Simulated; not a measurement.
C₂H₆O₂, singlet: a pair in one relaxed arrangement.

The input file, in.yaml:

```yaml
crystal:
  periodic: [false, false, false]
  atoms:
    - {symbol: O, position_ang: [-0.530200, 0.137664, -2.743752]}
    - {symbol: H, position_ang: [-0.043823, -0.077651, -3.540995]}
    - {symbol: H, position_ang: [-0.196462, -0.469968, -2.066190]}
    - {symbol: C, position_ang: [0.178906, 0.092802, 1.833922]}
    - {symbol: C, position_ang: [0.029066, -0.009647, 0.356013]}
    - {symbol: O, position_ang: [0.291416, -0.997800, -0.283857]}
    - {symbol: H, position_ang: [0.852912, 0.921733, 2.072145]}
    - {symbol: H, position_ang: [0.557513, -0.836503, 2.256402]}
    - {symbol: H, position_ang: [-0.789690, 0.344884, 2.277200]}
    - {symbol: H, position_ang: [-0.349638, 0.894486, -0.160888]}
basis:
  gaussian: {orbitals: def2-SVP}
hamiltonian: {xc: pbe, dispersion: d4}
```

Command:

```bash
dft run in.yaml --threads 4 --pin off --events-out ev --progress --plain --max-ram 9574MiB
```

The run's output:

```
Functional definition: PBE
  name "PBE"
  cite "Perdew, Burke & Ernzerhof, Phys. Rev. Lett. 77, 3865 (1996) doi:10.1103/PhysRevLett.77.3865"
  parent pbe
  parameter kappa = 0.804
  parameter beta = 0.06672455060314922
  exchange = pbe_x(kappa = kappa, mu = beta*pi^2/3)
  correlation = pbe_c(beta = beta)
950 factors; their error is unknown
mean field evaluation 1: about -6243.0968 eV, gradient 7.3e1 eV
mean field evaluation 2: about -6226.2414 eV, gradient 1.2e2 eV
mean field evaluation 4: about -6253.3725 eV, gradient 9.3e0 eV
mean field evaluation 8: about -6253.5264 eV, gradient 1.2e-1 eV
mean field evaluation 16: about -6253.4892 eV, gradient 3.5e-5 eV
mean field -6253.48916013 eV, -229.8114878675 hartree, gradient 3.5e-5 eV, S^2 0.000000; 0 other end points of the search recorded, 0 dependent functions left out
reference -6253.48919111 eV, -229.8114890060 hartree; 17, 17 occupied and 69, 69 virtual orbitals, 950 factors
Total energy: -6253.59960060 eV, -229.8155464802 hartree
```

The run took about 0.3 s on 4 CPU threads of an Intel Xeon 6975P-C (shared host).
